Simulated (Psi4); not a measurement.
# C3H8 (propane) at HF/3-21G

Aim: the energy change on altering one bond length of C3H8 (propane) at HF/3-21G, from 2 runs. 

The results are computed with Psi4 1.11.

**What was measured.**

NIST CCCBDB quotes, for the gas: dipole moment 0.08 D.

How close the calculation comes is told below.

### 1 The structure to begin with

C3H8 has 11 atoms, charge 0, and is taken as a singlet. SMILES: `CCC`. Geometry: relaxed at PBE0-D4/def2-TZVP.

Bond lengths: C1–C2 1.519 Å, C2–C3 1.519 Å, C1–H4 1.094 Å, C1–H5 1.094 Å, C1–H6 1.093 Å, C2–H7 1.095 Å, C2–H8 1.095 Å, C3–H9 1.093 Å, C3–H10 1.094 Å, C3–H11 1.094 Å. Some angles: C1–C2–C3 112.7°, C1–C2–H7 109.5°, C1–C2–H8 109.5°, C3–C2–H7 109.5°, C3–C2–H8 109.5°, C2–C1–H4 111.1°, C2–C1–H5 111.1°, C2–C1–H6 111.7°, C2–C3–H9 111.7°, C2–C3–H10 111.0°.

### 2 A single-point energy at HF/3-21G

The input, c3h8.py:

```python
import psi4

psi4.set_memory('1600 MB')
psi4.set_num_threads(1)
psi4.core.set_output_file('psi4.out', False)

m = psi4.geometry("""
0 1
C
C 1 1.519314
C 2 1.519344 1 112.6986
H 1 1.093802 2 111.05526 3 59.74967
H 1 1.093878 4 107.40934 2 121.6069
H 1 1.092538 4 107.72339 5 115.78992
H 2 1.095282 1 109.48846 6 -57.86568
H 2 1.095259 7 105.98003 3 117.98955
H 3 1.092581 2 111.69513 8 -57.87864
H 3 1.093865 9 107.72405 2 122.20698
H 3 1.093899 9 107.7232 10 115.58275
symmetry c1
no_reorient
no_com
""")

psi4.set_options(dict(basis='3-21G', puream=True, e_convergence=1e-09, d_convergence=1e-08, scf_type='pk'))

E, wfn = psi4.energy('hf', return_wfn=True)
psi4.oeprop(wfn, 'DIPOLE', 'QUADRUPOLE', 'MULLIKEN_CHARGES', title='HF')
print(f'hf energy: {E:.10f} Eh')
```

Run with:

```
$ python c3h8.py
```

psi4.out:

```text
[...]
  Running in c1 symmetry.
[...]
  Nuclear repulsion =   82.789004575568370
[...]
  Multiplicity = 1
[...]
  Nalpha       = 13
  Nbeta        = 13
[...]
    Number of basis functions: 43
[...]
   @RHF iter   1:  -117.55177993160032   -6.76252e-01   7.15738e-03 ADIIS/DIIS
[...]
   @RHF iter   9:  -117.61241731368850   -4.63274e-12   4.86090e-09 DIIS
[...]
    Orbital Energies [Eh]
    ---------------------
    Doubly Occupied:
       1A    -11.159829     2A    -11.151539     3A    -11.151137
       4A     -1.058683     5A     -0.927659     6A     -0.800731
       7A     -0.626828     8A     -0.600749     9A     -0.551120
      10A     -0.528760    11A     -0.474045    12A     -0.471930
      13A     -0.460412
[...]
  @RHF Final Energy:  -117.61241731368850
   => Energetics <=
    Nuclear Repulsion Energy =             82.7890045755683701
    One-Electron Energy =                -320.8760021288609323
    Two-Electron Energy =                 120.4745802396040801
    Total Energy =                       -117.6124173136884963
[...]
 Multipole Moments:
 ------------------------------------------------------------------------------------
     Multipole            Electronic (a.u.)      Nuclear  (a.u.)        Total (a.u.)
 ------------------------------------------------------------------------------------
 L = 1.  Multiply by 2.5417464519 to convert [e a0] to [Debye]
 Dipole X            :         -0.0001354            0.0001276           -0.0000077
 Dipole Y            :          0.3863207           -0.3728726            0.0134481
 Dipole Z            :          0.2570587           -0.2481490            0.0089097
 Magnitude           :                                                    0.0161318
 L = 2.  Multiply by 1.3450342976 to convert [e a0^2] to [Debye ang]
 Quadrupole XX       :        -32.7730588           16.5656129          -16.2074459
 Quadrupole XY       :         -0.0003988            0.0004547            0.0000558
[...]
  Mulliken Charges: (a.u.)
   Center  Symbol    Alpha    Beta     Spin     Total
       1     C     3.28630  3.28630  0.00000 -0.57259
       2     C     3.22033  3.22033  0.00000 -0.44065
       3     C     3.28628  3.28628  0.00000 -0.57256
       4     H     0.40243  0.40243  0.00000  0.19514
       5     H     0.40245  0.40245  0.00000  0.19511
       6     H     0.40089  0.40089  0.00000  0.19821
       7     H     0.39777  0.39777  0.00000  0.20447
       8     H     0.39776  0.39776  0.00000  0.20448
       9     H     0.40090  0.40090  0.00000  0.19820
      10     H     0.40244  0.40244  0.00000  0.19511
      11     H     0.40245  0.40245  0.00000  0.19510
[...]
```

The script printed:

```text
hf energy: -117.6124173137 Eh
```

Run time: 0.9 s. Hardware: 1 thread of AMD EPYC 9R45 (Zen 5), shared host; peak memory 0.18 GiB.

### 3 The distorted shape

The input, input.dat:

```
memory 1600 MB

molecule m {
  0 1
  C     -0.233118     0.123558    -0.867868
  C      0.475382    -0.415642     0.363232
  C      1.523682    -1.462142     0.025132
  H     -0.741018    -0.678142    -1.411668
  H      0.477082     0.588258    -1.557968
  H     -1.581700     1.475200    -0.396800
  H      0.946382     0.411358     0.905332
  H     -0.261618    -0.845442     1.050032
  H      2.022382    -1.838542     0.921432
  H      2.292082    -1.049542    -0.635068
  H      1.074382    -2.316442    -0.489568
  units angstrom
  symmetry c1
  no_reorient
  no_com
}

set {
  basis         3-21G
  puream        true
  e_convergence 1e-09
  d_convergence 1e-08
  scf_type      pk
}

energy("scf")
print_variables()
```

Run with:

```
$ psi4 input.dat output.dat -n 1
```

output.dat:

```text
[...]
  Running in c1 symmetry.
[...]
  Nuclear repulsion =   80.637673575594860
[...]
  Multiplicity = 1
[...]
  Nalpha       = 13
  Nbeta        = 13
[...]
    Number of basis functions: 43
[...]
   @RHF iter   1:  -117.38695624462498   -8.66678e-01   7.41928e-03 ADIIS/DIIS
[...]
   @RHF iter  11:  -117.46826317649065   -1.30740e-12   3.66833e-09 DIIS
[...]
    Orbital Energies [Eh]
    ---------------------
    Doubly Occupied:
       1A    -11.226479     2A    -11.174542     3A    -11.166557
       4A     -1.070089     5A     -0.922857     6A     -0.805951
       7A     -0.643110     8A     -0.589281     9A     -0.547475
      10A     -0.540732    11A     -0.489918    12A     -0.474293
      13A     -0.356217
[...]
  @RHF Final Energy:  -117.46826317649065
   => Energetics <=
    Nuclear Repulsion Energy =             80.6376735755948602
    One-Electron Energy =                -316.1968736062443099
    Two-Electron Energy =                 118.0909368541587838
    Total Energy =                       -117.4682631764906517
[...]
 Multipole Moments:
 ------------------------------------------------------------------------------------
     Multipole            Electronic (a.u.)      Nuclear  (a.u.)        Total (a.u.)
 ------------------------------------------------------------------------------------
 L = 1.  Multiply by 2.5417464519 to convert [e a0] to [Debye]
 Dipole X            :        -27.5726075           28.0126387            0.4400312
 Dipole Y            :         27.4997998          -27.9276010           -0.4278012
 Dipole Z            :          8.4477352           -8.4873269           -0.0395918
 Magnitude           :                                                    0.6149869
[...]
```

Run time: 0.9 s. Hardware: 1 thread of AMD EPYC 9R45 (Zen 5), shared host; peak memory 0.18 GiB.

### 4 Summary of results

Level: HF/3-21G.

```
                                                         quantity          value
                                        first shape: total energy  -117.61242 Eh
                                       first shape: dipole moment         0.04 D
                                         first shape: HOMO energy      -12.53 eV
                                         first shape: LUMO energy        7.25 eV
                                       first shape: HOMO–LUMO gap       19.78 eV
                                    distorted shape: total energy  -117.46826 Eh
                                   distorted shape: dipole moment         1.56 D
                                     distorted shape: HOMO energy       -9.69 eV
                                     distorted shape: LUMO energy        2.99 eV
                                   distorted shape: HOMO–LUMO gap       12.69 eV
energy change with the C1–H6 bond stretched from 1.093 to 1.967 Å       3.923 eV
```

**Reading.** With the C1–H6 bond stretched from 1.093 to 1.967 Å the energy rises by 3.92 eV (378 kJ/mol). The first shape isn't relaxed at this level, so the change isn't measured from a minimum. A restricted reference can't describe the breaking bond well at this length. Experiment gives 0.08 D for the dipole moment (NIST CCCBDB), so the computed value is 0.04 D (49 %) too low.
